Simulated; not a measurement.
### Question
In$_{2}$O$_{3}$ (corundum, R-3c) is relaxed with r²SCAN (plane waves, PAW). What lattice parameters of the conventional cell result?

### Answer
a = 5.509 Å, c = 14.563 Å.

### Question
Give the free coordinates with the occupied sites.

### Answer
In one choice of origin and axes:

```
atom  site  symmetry       x       y       z
----  ----  --------  ------  ------  ------
In     12c        3.  0.0000  0.0000  0.1429
O      18e        .2  0.2966  0.2966  0.2500
```

### Question
Is it a metal or does it have a gap at this level?

### Answer
A gap of 1.80 eV, indirect.

Measured, for comparison: gap (eV) 3.02 [optical gap; temperature not stated; as given in Jiangang He, Cesare Franchini, Journal of Physics Condensed Matter (2017), arXiv:1706.08159] against 1.80 (1.80 with spin–orbit coupling); HSE06 2.73. The calculation is for a static lattice.

The first step of the workflow began from a Materials Project structure, measured or hypothetical; the Crystallography Open Database files this formula in space group No. 167, but the cells were not matched. It is not the phase usual at ambient conditions (space group No. 206). The r²SCAN relaxation kept the symmetry of its start; its stability against distortions is not shown here. Scalar-relativistic: spin–orbit coupling is off unless named, which matters more the heavier the elements.

Potentials: the earlier of the program's two PAW sets. The files were generated under PBE; for other functionals the program regenerates the frozen cores, and for LDA and PBEsol the local potential too.
